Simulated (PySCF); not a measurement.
# SCl2O2 (sulfuryl chloride): revPBE/cc-pVDZ

What is the vertical ionisation energy of SCl2O2 (sulfuryl chloride) at revPBE/cc-pVDZ? 

Program for the calculation: PySCF 2.14.0.

2 further runs of the same task are left out: 1 that didn't finish, 1 set aside as unsound or not needed.

**The experiment to reproduce.**

From NIST CCCBDB, for the gas: dipole moment 1.81 D.

How close the calculation comes is told below.

## Step 1: Starting point

The species is SCl2O2 (5 atoms), meant as a singlet with charge 0. As SMILES, `O=S(=O)(Cl)Cl`. The coordinates come from a PBE0-D4/def2-TZVP relaxation.

Bond lengths: O1–S2 1.415 Å, S2–O3 1.416 Å, S2–Cl4 2.013 Å, S2–Cl5 2.013 Å. Angles: O1–S2–O3 123.0°, O1–S2–Cl4 107.8°, O1–S2–Cl5 107.8°, O3–S2–Cl4 107.8°, O3–S2–Cl5 107.8°, Cl4–S2–Cl5 100.5°.

## Step 2: The energy at revPBE/cc-pVDZ

Input file job.py:

```python
# O=S(=O)(Cl)Cl
from pyscf import gto, dft

mol = gto.M(
    atom='''
O      1.636692     0.567485    -2.355733
S     -0.129446     0.239617    -0.373788
O     -2.611035     1.235314    -0.455424
Cl    -0.396087    -3.486923     0.339962
Cl     1.499876     1.444507     2.845172
''',
    charge=0,
    spin=0,
    unit='bohr',
    verbose=3,
    basis='cc-pvdz',
    max_memory=1860,
)

mf = dft.RKS(mol)
mf.xc = 'revpbe'
mf.grids.level = 5
mf.conv_tol = 1e-10
mf.kernel()
if not mf.converged:
    mf = mf.newton().run(mf.mo_coeff, mf.mo_occ)

e_tot = mf.e_tot
print('E = %.10f Eh' % e_tot)
```

Launch:

```
$ OMP_NUM_THREADS=1 python job.py
```

The program printed:

```text
converged SCF energy = -1468.68736419867
E = -1468.6873641987 Eh
```

Run time: 20 s. Hardware: 1 thread of Arm Neoverse V1, shared host; peak memory 0.43 GiB.

## Step 3: The doublet cation at the same level

Input file input.py:

```python
from pyscf import gto, dft

system = gto.M(
    atom='''
O      0.866100     0.300300    -1.246600
S     -0.068500     0.126800    -0.197800
O     -1.381700     0.653700    -0.241000
Cl    -0.209600    -1.845200     0.179900
Cl     0.793700     0.764400     1.505600
''',
    max_memory=1860,
    verbose=3,
    charge=1,
    basis='cc-pvdz',
    spin=1,
)

myscf = dft.UKS(system, xc='revpbe')
myscf.conv_tol = 1e-10
myscf.grids.level = 5
myscf.kernel()
if not myscf.converged:
    myscf = myscf.newton().run(myscf.mo_coeff, myscf.mo_occ)

energy = myscf.e_tot
print(f'total energy: {energy:.8f} hartree')
```

Launch:

```
$ OMP_NUM_THREADS=1 python input.py
```

The program printed:

```text
WARN: HOMO -0.325510433922406 >= LUMO -0.325510433922407

WARN: HOMO -0.372127306625374 >= LUMO -0.371607500082485

WARN: HOMO -0.535903919876194 >= LUMO -0.535719567249466

SCF not converged.
SCF energy = -1468.27326132982 after 50 cycles  <S^2> = 0.75296317  2S+1 = 2.002961
converged SCF energy = -1468.27326145153  <S^2> = 0.75296317  2S+1 = 2.002961
total energy: -1468.27326145 hartree
```

It took 75 s on 1 thread of Arm Neoverse V1, shared host; peak memory 0.6 GiB.

## Step 4: Results

At revPBE/cc-pVDZ:

| quantity | value |
| --- | --- |
| singlet SCl2O2: total energy | -1468.68736 Eh |
| singlet SCl2O2: dipole moment | 1.16 D |
| singlet SCl2O2: HOMO energy | -7.98 eV |
| singlet SCl2O2: LUMO energy | -3.62 eV |
| singlet SCl2O2: HOMO–LUMO gap | 4.35 eV |
| doublet cation: total energy | -1468.27326 Eh |
| doublet cation: HOMO energy (highest over α and β) | -14.58 eV |
| doublet cation: LUMO energy (lowest over α and β) | -14.53 eV |
| doublet cation: ⟨S²⟩ | 0.753 |
| vertical ionisation energy (to the doublet cation) | 11.268 eV |

In words: The vertical ionisation energy comes to 11.27 eV (260 kcal/mol). The negative HOMO energy of the first species, 7.98 eV, lies 3.29 eV below that difference. Mulliken charges (singlet SCl2O2) run from -0.28 on O3 to +0.68 on S2. At revPBE/cc-pVDZ: The measured dipole moment is 1.81 D (NIST CCCBDB); the computed value is 0.65 D (36 %) too low. Mulliken charges (doublet cation) run from -0.09 on O1 to +0.69 on S2; they depend strongly on the basis.
